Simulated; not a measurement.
# Rock-salt YN: properties by level of theory

Reference values: lattice constant a 4.877 Å (measured, temperature not stated, not corrected to a static lattice; as tabulated in Soto et al. (2007), arXiv:cond-mat/0703568).

```json
[
 {"level (code)": "LDA", "lattice parameter a (Å)": "4.820", "bulk modulus B0 (GPa)": "182", "band gap (eV)": "0.09"},
 {"level (code)": "PBEsol", "lattice parameter a (Å)": "4.856", "bulk modulus B0 (GPa)": "171", "band gap (eV)": "0.10"},
 {"level (code)": "PBE-D4", "lattice parameter a (Å)": "4.869", "bulk modulus B0 (GPa)": "166", "band gap (eV)": "0.17"},
 {"level (code)": "HSE06-D3(BJ)", "lattice parameter a (Å)": "4.833", "bulk modulus B0 (GPa)": "184", "band gap (eV)": "1.03"},
 {"level (code)": "r²SCANh", "lattice parameter a (Å)": "4.890", "bulk modulus B0 (GPa)": "173", "band gap (eV)": "1.14"}
]
```

Computed values are for a static lattice. Spin–orbit coupling is included only where a level's name says +SOC; with heavier elements it mostly lowers gaps and can invert bands.  Band gaps are at the level's own equilibrium cell, but for LDA and PBEsol at the measured cell. Lattice parameters and bulk moduli are from each level's own equation of state. Cutoffs and k meshes differ between the levels. The program's density-functional and Hartree–Fock values are scalar-relativistic unless marked +SOC, with PAW data made under PBE.

The program's density-functional and Hartree–Fock values are scalar-relativistic unless marked +SOC, with PAW data made under PBE.

The computed numbers hold no vibrational or temperature effects.

The program is a quantum-chemistry and plane-wave code.
